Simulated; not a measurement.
# SiCl (quartet): one geometry, many settings

Aim: run SiCl (quartet) at one geometry under a spread of methods and options, and see what each costs and gives.

The runs use an electronic-structure code, Gaussian basis; the settings change from run to run.

11 further runs of the same task are left out: 2 that didn't finish, 9 set aside as unsound or not needed. Runs told in other sessions of the task aren't counted.

## 1. The system

The geometry is a PBE0/def2-TZVP stationary point (not a proven minimum).

2 atoms, charge 0, spin multiplicity 4.

Atoms are counted from 1 here; the program's logs count them from 0.

Bond lengths: Si1–Cl2 2.058 Å.

## 2. CCSD on ROHF/def2-SVPD

in.yaml

```yaml
crystal:
  periodic: [false, false, false]
  atoms:
    - {symbol: Si, position_ang: [0.000000, 0.000000, 0.000000]}
    - {symbol: Cl, position_ang: [0.000000, 0.000000, 2.057900]}
basis:
  gaussian: {orbitals: def2-SVPD}
magnetization: {spin_polarized: false, initial_magnetization: 3}
correlation: {method: ccsd, electrons: valence, diis_vectors: 4}
scf: {lower_state_search: off}
```

The run is started by

```bash
dft run in.yaml --threads 1 --pin off --events-out ev --progress --plain --max-ram 2393MiB
```

Output, cut to the lines that bear on the results:

```text
Functional definition: HF
  name "HF"
  cite "Fock, Z. Phys. 61, 126 (1930) doi:10.1007/BF01340294"
  parent pbe
[...]
475 factors; integrals over basis functions are off by at most 7.6e-4 eV
[...]
mean field -20357.17405111 eV, -748.1123477903 hartree, gradient 4.2e-6 eV, S^2 3.750000; 0 other end points of the search recorded, 0 dependent functions left out
10 core orbitals not correlated: weight in the atoms' cores, before any rotation towards them, 1.000 or more for the frozen orbitals, at most 0.000 for the correlated occupied ones
reference -20357.17405111 eV, -748.1123477903 hartree; 7, 4 occupied and 34, 37 virtual orbitals, 475 factors
second order -4.96638085 eV of doubles, -0.02202170 eV of singles
cycle   1  -5.36798038 eV  change   -3.8e-1 eV  update   5.9e-2
[...]
cycle  11  -5.56324282 eV  change   -4.8e-6 eV  update   1.0e-5
Total energy: -20362.73729393 eV, -748.3167931928 hartree
Checks for a lower state left out: stability, starts, cluster_reference, orbital_swaps, neighbouring_geometries, increment
```

Run time: 0.6 s. Hardware: 1 thread of Arm Neoverse V2, shared host.

From the report: correlation -5.5632 eV; T1 0.023; largest double amplitude 0.04.

## 3. CASSCF(5,8)/6-31G

in.yaml

```yaml
crystal:
  periodic: [false, false, false]
  atoms:
    - {symbol: Si, position_ang: [0.000000, 0.000000, 0.000000]}
    - {symbol: Cl, position_ang: [0.000000, 0.000000, 2.057900]}
basis:
  gaussian: {orbitals: 6-31G}
magnetization: {spin_polarized: false, initial_magnetization: 3}
correlation: {active_space: {window: {electrons: 5, orbitals: 8}}}
```

The command is unchanged.

Output:

```text
Functional definition: HF
  name "HF"
  cite "Fock, Z. Phys. 61, 126 (1930) doi:10.1007/BF01340294"
  parent pbe
  exchange = exact_x
  correlation = 0
280 factors; integrals over basis functions are off by at most 1.1e-4 eV
mean field evaluation 1: about -20360.2606 eV, gradient 8.1e0 eV
mean field evaluation 2: about -20360.2639 eV, gradient 8.1e0 eV
mean field evaluation 4: about -20361.2824 eV, gradient 1.4e0 eV
mean field evaluation 8: about -20361.3339 eV, gradient 6.0e-4 eV
mean field evaluation 16: about -20358.7125 eV, gradient 3.7e-5 eV
mean field -20361.33390721 eV, -748.2652196822 hartree, gradient 4.5e-6 eV, S^2 3.750000; 3 other end points of the search recorded, 0 dependent functions left out
reference -20361.33390721 eV, -748.2652196822 hartree; 17, 14 occupied and 9, 12 virtual orbitals, 280 factors
state -20361.88944248 eV, -748.2856352267 hartree
Total energy: -20361.88944248 eV, -748.2856352267 hartree
```

Run time: 2 s. Hardware: 1 thread of Arm Neoverse V2, shared host.

From the report: 560 determinants; active occupations 1.97, 1.00, 1.00, 1.00, 0.02, 0.00, 0.00, 0.00.

## 4. NEVPT2(5,7)/6-31G

Edit in.yaml of step 3 so:

```diff
@@ -8,2 +8,2 @@
 magnetization: {spin_polarized: false, initial_magnetization: 3}
-correlation: {active_space: {window: {electrons: 5, orbitals: 8}}}
+correlation: {method: sc_nevpt2, electrons: valence, active_space: {window: {electrons: 5, orbitals: 7}}}
```

Launched as before.

Output:

```text
Functional definition: HF
  name "HF"
  cite "Fock, Z. Phys. 61, 126 (1930) doi:10.1007/BF01340294"
  parent pbe
  exchange = exact_x
  correlation = 0
280 factors; integrals over basis functions are off by at most 1.1e-4 eV
mean field evaluation 1: about -20360.2606 eV, gradient 8.1e0 eV
mean field evaluation 2: about -20360.2639 eV, gradient 8.1e0 eV
mean field evaluation 4: about -20361.2824 eV, gradient 1.4e0 eV
mean field evaluation 8: about -20361.3339 eV, gradient 6.0e-4 eV
mean field evaluation 16: about -20358.7125 eV, gradient 3.7e-5 eV
mean field evaluation 32: about -20358.7125 eV, gradient 2.9e-6 eV
mean field -20361.33390721 eV, -748.2652196822 hartree, gradient 4.5e-6 eV, S^2 3.750000; 3 other end points of the search recorded, 0 dependent functions left out
reference -20361.33390721 eV, -748.2652196822 hartree; 17, 14 occupied and 9, 12 virtual orbitals, 280 factors
state -20361.82410620 eV, -748.2832341626 hartree
state -20361.82410620 eV, -748.2832341626 hartree; corrected -20362.98561242 eV, -748.3259187292 hartree
Total energy: -20362.98561242 eV, -748.3259187292 hartree
```

Run time: 1.1 s. Hardware: 1 thread of Arm Neoverse V2, shared host.

From the report: 68 determinants; active occupations 1.97, 1.00, 1.00, 1.00, 0.02, 0.00, 0.00.

## 5. NEVPT2(3,5)/6-31G

in.yaml

```yaml
crystal:
  periodic: [false, false, false]
  atoms:
    - {symbol: Si, position_ang: [0.000000, 0.000000, 0.000000]}
    - {symbol: Cl, position_ang: [0.000000, 0.000000, 2.057900]}
basis:
  gaussian: {orbitals: 6-31G, fitting: {mean_field: def2-universal-jkfit}}
magnetization: {spin_polarized: false, initial_magnetization: 3}
correlation: {method: sc_nevpt2, electrons: outside_noble_gas, active_space: {window: {electrons: 3, orbitals: 5}}}
```

Same command.

Output:

```text
Functional definition: HF
  name "HF"
  cite "Fock, Z. Phys. 61, 126 (1930) doi:10.1007/BF01340294"
  parent pbe
  exchange = exact_x
  correlation = 0
256 factors; integrals over basis functions are off by at most 5.6e-4 eV
mean field evaluation 1: about -20360.2638 eV, gradient 8.1e0 eV
mean field evaluation 2: about -20361.1470 eV, gradient 2.6e0 eV
mean field evaluation 4: about -20361.3309 eV, gradient 3.8e-1 eV
mean field evaluation 8: about -20356.0112 eV, gradient 2.3e1 eV
mean field evaluation 16: about -20360.9996 eV, gradient 5.3e0 eV
mean field -20361.33311718 eV, -748.2651906492 hartree, gradient 1.3e-6 eV, S^2 3.750000; 3 other end points of the search recorded, 0 dependent functions left out
reference -20361.33311718 eV, -748.2651906492 hartree; 17, 14 occupied and 9, 12 virtual orbitals, 256 factors
state -20361.36144535 eV, -748.2662316901 hartree
state -20361.36144535 eV, -748.2662316901 hartree; corrected -20362.83122383 eV, -748.3202450531 hartree
Total energy: -20362.83122383 eV, -748.3202450531 hartree
```

Run time: 0.93 s. Hardware: 1 thread of Arm Neoverse V2, shared host.

From the report: 4 determinants; active occupations 1.00, 1.00, 1.00, 0.00, 0.00.

## 6. NEVPT2(5,5)/cc-pVDZ

in.yaml

```yaml
crystal:
  periodic: [false, false, false]
  atoms:
    - {symbol: Si, position_ang: [0.000000, 0.000000, 0.000000]}
    - {symbol: Cl, position_ang: [0.000000, 0.000000, 2.057900]}
basis:
  gaussian: {orbitals: cc-pVDZ}
magnetization: {spin_polarized: false, initial_magnetization: 3}
correlation: {method: sc_nevpt2, electrons: outside_noble_gas, active_space: {window: {electrons: 5, orbitals: 5}}}
scf: {lower_state_search: light}
```

The command is unchanged.

Output, cut to the lines that bear on the results:

```text
Functional definition: HF
  name "HF"
  cite "Fock, Z. Phys. 61, 126 (1930) doi:10.1007/BF01340294"
  parent pbe
[...]
379 factors; integrals over basis functions are off by at most 1.0e-3 eV
[...]
mean field -20363.53026478 eV, -748.3459343341 hartree, gradient 2.3e-6 eV, S^2 3.750000; 3 other end points of the search recorded, 0 dependent functions left out
reference -20363.53026478 eV, -748.3459343341 hartree; 17, 14 occupied and 19, 22 virtual orbitals, 379 factors
state -20363.83245798 eV, -748.3570397295 hartree
state -20363.83245798 eV, -748.3570397295 hartree; corrected -20368.21232115 eV, -748.5179967321 hartree
state -20363.72957771 eV, -748.3532589493 hartree
state -20363.72957771 eV, -748.3532589493 hartree; corrected -20368.01533355 eV, -748.5107575715 hartree
state -20363.83245798 eV, -748.3570397295 hartree; corrected -20368.21232115 eV, -748.5179967321 hartree
Total energy: -20368.21232115 eV, -748.5179967321 hartree
```

It took 1.8 s on 1 thread of Arm Neoverse V2, shared host.

From the report: 11 determinants; active occupations 1.98, 1.00, 1.00, 1.00, 0.02.

## 7. MP2 on ROHF/6-31G

in.yaml

```yaml
crystal:
  periodic: [false, false, false]
  atoms:
    - {symbol: Si, position_ang: [0.000000, 0.000000, 0.000000]}
    - {symbol: Cl, position_ang: [0.000000, 0.000000, 2.057900]}
basis:
  gaussian: {orbitals: 6-31G}
magnetization: {spin_polarized: false, initial_magnetization: 3}
correlation: {method: mp2, electrons: outside_noble_gas}
accuracy: high
output: {forces: true}
```

Same command.

Output, cut to the lines that bear on the results:

```text
Functional definition: HF
  name "HF"
  cite "Fock, Z. Phys. 61, 126 (1930) doi:10.1007/BF01340294"
  parent pbe
[...]
504 factors; integrals over basis functions are off by at most 3.1e-9 eV
[...]
mean field -20361.33418189 eV, -748.2652297764 hartree, gradient 7.2e-8 eV, S^2 3.750000; 3 other end points of the search recorded, 0 dependent functions left out
10 core orbitals not correlated: weight in the atoms' cores, before any rotation towards them, 1.000 or more for the frozen orbitals, at most 0.000 for the correlated occupied ones
reference -20361.33418189 eV, -748.2652297764 hartree; 7, 4 occupied and 9, 12 virtual orbitals, 504 factors
second order -1.48505969 eV of doubles, -0.01815540 eV of singles
[...]
Total energy: -20362.83739697 eV, -748.3204719119 hartree
Atom 0 at     0.000000     0.000000     0.000000 Å, force    -0.000000    -0.000000    -2.959038 eV/Å
Atom 1 at     0.000000     0.000000     2.057900 Å, force    -0.000000    -0.000000     2.959038 eV/Å
Dipole moment:     0.000000    -0.000000    -0.485398 e Å
```

Run time: 0.75 s. Hardware: 1 thread of Arm Neoverse V2, shared host.

## 8. MRCISD+Q(relaxed)(11,7)/def2-SVP

in.yaml

```yaml
crystal:
  periodic: [false, false, false]
  atoms:
    - {symbol: Si, position_ang: [0.000000, 0.000000, 0.000000]}
    - {symbol: Cl, position_ang: [0.000000, 0.000000, 2.057900]}
basis:
  gaussian: {orbitals: def2-SVP}
magnetization: {spin_polarized: false, initial_magnetization: 3}
correlation: {method: fic_mrcisd_q_relaxed, electrons: outside_noble_gas, active_space: {window: {electrons: 11, orbitals: 7}, states: [{multiplicity: 4, weights: [0.5, 1]}], root: 0}}
```

Same command.

Output, cut to the lines that bear on the results:

```text
Functional definition: HF
  name "HF"
  cite "Fock, Z. Phys. 61, 126 (1930) doi:10.1007/BF01340294"
  parent pbe
[...]
511 factors; integrals over basis functions are off by at most 2.0e-7 eV
[...]
mean field -20356.86768585 eV, -748.1010890745 hartree, gradient 1.5e-6 eV, S^2 3.750000; 3 other end points of the search recorded, 0 dependent functions left out
reference -20356.86768585 eV, -748.1010890745 hartree; 17, 14 occupied and 19, 22 virtual orbitals, 511 factors
state -20356.00082799 eV, -748.0692326358 hartree
state -20353.87517462 eV, -747.9911163153 hartree
contracted CI cycle   1: correlation 0.00000000 eV, 0.0000000000 hartree, residual 1.93e1 eV
contracted CI cycle   2: correlation -5.31235171 eV, -0.1952253245 hartree, residual 3.79e0 eV
contracted CI cycle   3: correlation -5.55903010 eV, -0.2042905880 hartree, residual 1.04e0 eV
[...]
contracted CI cycle   1: correlation 0.00000000 eV, 0.0000000000 hartree, residual 1.84e1 eV
contracted CI cycle   2: correlation -5.14497742 eV, -0.1890744327 hartree, residual 2.76e0 eV
contracted CI cycle   3: correlation -5.29469430 eV, -0.1945764266 hartree, residual 6.76e-1 eV
contracted CI cycle   4: correlation -5.30354496 eV, -0.1949016824 hartree, residual 2.18e-1 eV
contracted CI cycle   5: correlation -5.30462763 eV, -0.1949414697 hartree, residual 7.17e-2 eV
contracted CI cycle   6: correlation -5.30474981 eV, -0.1949459598 hartree, residual 2.26e-2 eV
contracted CI cycle   7: correlation -5.30476120 eV, -0.1949463784 hartree, residual 5.84e-3 eV
contracted CI cycle   8: correlation -5.30476205 eV, -0.1949464095 hartree, residual 1.86e-3 eV
contracted CI cycle   9: correlation -5.30476217 eV, -0.1949464139 hartree, residual 8.97e-4 eV
state -20353.87517462 eV, -747.9911163153 hartree; corrected -20359.70488152 eV, -748.2053540922 hartree
Total energy: -20362.19872147 eV, -748.2970010202 hartree
```

It took 1.7 s on 1 thread of Arm Neoverse V2, shared host.

From the report: 12 determinants; active occupations (of the averaged states) 2.00, 2.00, 2.00, 1.67, 1.33, 1.00, 1.00.

## 9. CASCI(5,6)/cc-pVDZ

in.yaml

```yaml
crystal:
  periodic: [false, false, false]
  atoms:
    - {symbol: Si, position_ang: [0.000000, 0.000000, 0.000000]}
    - {symbol: Cl, position_ang: [0.000000, 0.000000, 2.057900]}
basis:
  gaussian: {orbitals: cc-pVDZ}
magnetization: {spin_polarized: false, initial_magnetization: 3}
hamiltonian: {pseudopotentials: {relativity: none}}
correlation: {active_space: {window: {electrons: 5, orbitals: 6}, fixed_orbitals: true}}
accuracy: high
```

The command is unchanged.

Output, cut to the lines that bear on the results:

```text
Functional definition: HF
  name "HF"
  cite "Fock, Z. Phys. 61, 126 (1930) doi:10.1007/BF01340294"
  parent pbe
[...]
701 factors; integrals over basis functions are off by at most 4.0e-9 eV
[...]
mean field -20363.53037416 eV, -748.3459383538 hartree, gradient 2.2e-8 eV, S^2 3.750000; 3 other end points of the search recorded, 0 dependent functions left out
reference -20363.53037416 eV, -748.3459383538 hartree; 17, 14 occupied and 19, 22 virtual orbitals, 701 factors
state -20363.53793448 eV, -748.3462161905 hartree
WARN: the results are in doubt because the space or a class takes a part of the degenerate orbitals at -13.2998 eV
Total energy: -20363.53793448 eV, -748.3462161905 hartree
In doubt: the space or a class takes a part of the degenerate orbitals at -13.2998 eV
```

Wall time 0.66 s (1 thread of Arm Neoverse V2, shared host).

From the report: 28 determinants; active occupations 2.00, 1.00, 1.00, 1.00, 0.00, 0.00. Mind the lines of doubt at the end of the log.

## 10. CCSDT/6-31G

in.yaml

```yaml
crystal:
  periodic: [false, false, false]
  atoms:
    - {symbol: Si, position_ang: [0.000000, 0.000000, 0.000000]}
    - {symbol: Cl, position_ang: [0.000000, 0.000000, 2.057900]}
basis:
  gaussian: {orbitals: 6-31G}
magnetization: {spin_polarized: false, initial_magnetization: 3}
hamiltonian: {xc: {name: B3LYP}}
correlation: {method: ccsdt, electrons: outside_noble_gas}
output: {forces: true}
```

Launched as before.

Output, cut to the lines that bear on the results:

```text
Functional definition: B3LYP
  name "B3LYP"
  cite "Stephens, Devlin, Chabalowski & Frisch, J. Phys. Chem. 98, 11623 (1994) doi:10.1021/j100096a001"
  cite "Becke, Phys. Rev. A 38, 3098 (1988) doi:10.1103/PhysRevA.38.3098"
  cite "Lee, Yang & Parr, Phys. Rev. B 37, 785 (1988) doi:10.1103/PhysRevB.37.785"
  cite "Vosko, Wilk & Nusair, Can. J. Phys. 58, 1200 (1980) doi:10.1139/p80-159"
[...]
496 factors; integrals over basis functions are off by at most 4.9e-8 eV
[...]
mean field -20395.05979263 eV, -749.5046231111 hartree, gradient 5.4e-6 eV, S^2 3.750000; 0 other end points of the search recorded, 0 dependent functions left out
[...]
10 core orbitals not correlated: weight in the atoms' cores, before any rotation towards them, 1.000 or more for the frozen orbitals, at most 0.000 for the correlated occupied ones
reference -20360.97706174 eV, -748.2521058528 hartree; 7, 4 occupied and 9, 12 virtual orbitals, 496 factors
second order -1.62872267 eV of doubles, -0.20358398 eV of singles
cycle   1  -1.95039894 eV  change   -1.3e-1 eV  update   5.5e-2
[...]
cycle  14  -2.10542401 eV  change    4.6e-7 eV  update   7.2e-7
[...]
Total energy: -20363.08248575 eV, -748.3294787582 hartree
Atom 0 at     0.000000     0.000000     0.000000 Å, force     0.000000    -0.000000    -3.160212 eV/Å
Atom 1 at     0.000000     0.000000     2.057900 Å, force     0.000000    -0.000000     3.160212 eV/Å
Dipole moment:    -0.000000     0.000000    -0.440354 e Å
```

Run time: 4 s. Hardware: 1 thread of Arm Neoverse V2, shared host.

From the report: correlation -2.1054 eV; T1 0.026; largest double amplitude 0.06. The orbitals are Kohn-Sham ones, so correlation energy and T1 don't compare with those on Hartree-Fock orbitals.

## 11. All runs side by side

Where basis and cores are those of an earlier FCI/6-31G run (-20363.1693 eV), and the records show the same count of frozen orbitals and kind of state, the miss against it is given; a blank cell means that this couldn't be shown. † marks a result that the program doubts.

```
                                                       level         correlated  functions  energy (eV)  from FCI (meV)    time
                                      CCSD on ROHF/def2-SVPD            valence         51  -20362.7373                   0.6 s
                                           CASSCF(5,8)/6-31G                            26  -20361.8894          1279.8     2 s
                                           NEVPT2(5,7)/6-31G            valence         26  -20362.9856                   1.1 s
                                           NEVPT2(3,5)/6-31G  outside noble gas         26  -20362.8312           338.0  0.93 s
                                         NEVPT2(5,5)/cc-pVDZ  outside noble gas         36  -20368.2123                   1.8 s
                                           MP2 on ROHF/6-31G  outside noble gas         26  -20362.8374           331.9  0.75 s
MRCISD+Q(relaxed)(11,7)/def2-SVP (lowest root of an average)  outside noble gas         36  -20362.1987                   1.7 s
                                        CASCI(5,6)/cc-pVDZ †                            36  -20363.5379                  0.66 s
                             CCSDT/6-31G (on B3LYP orbitals)  outside noble gas         26  -20363.0825            86.8     4 s
```

## 12. Summary of results

| quantity | value |
| --- | --- |
| runs | 9 |
| quickest | CCSD on ROHF/def2-SVPD, 0.6 s |
| slowest | CCSDT/6-31G (on B3LYP orbitals), 4 s |

What this shows: Total energies in different bases, with other cores or another treatment of relativity can't be set against each other. CCSDT/6-31G (on B3LYP orbitals) took 7 times as long as CCSD on ROHF/def2-SVPD; the jobs differ in more than the method. Among the correlated runs with a miss given, it spans +87 to +338 meV. Hartree-Fock, CASSCF and CASCI lack dynamic correlation by design. Cores frozen from Kohn-Sham orbitals shift the total energy.
